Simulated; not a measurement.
In plane-wave PAW PBE, CeN in the rock salt structure (Fm-3m) relaxes to a = 5.049 Å. Ce has 6 nearest neighbours from 2.52 Å (octahedral); N has 6 nearest neighbours from 2.52 Å (octahedral). Its formation energy from the elements is -1.45 eV/atom, with no fitted shifts.

Electronic character: metallic (no gap). The magnetic state found is non-magnetic (starting moments vanished).

Measured, for comparison: ΔH_f (eV/atom) -1.69 [room temperature; 298 K; as given in Amanda Wang, Ryan Kingsbury, Matthew McDermott et al., Scientific Reports (2021), doi:10.1038/s41598-021-94550-5] against -1.45. The calculation is for a static lattice.

The first step of the workflow began from a Materials Project structure, measured or hypothetical; the Crystallography Open Database files this formula in space group No. 225, but the cells were not matched. Whether it is the stable phase at ambient conditions was not checked. The PBE relaxation kept the symmetry of its start; whether a distortion lowers the energy is not shown. The workflow began spin-polarised and lost its moments. The 4f shell is in the valence. No Hubbard U is applied. The references are the lowest solids computed at this level, not always the standard phases (solids in place of the gases). Spin–orbit coupling is left out wherever it is not named.

Potentials: the later of the program's two PAW sets.
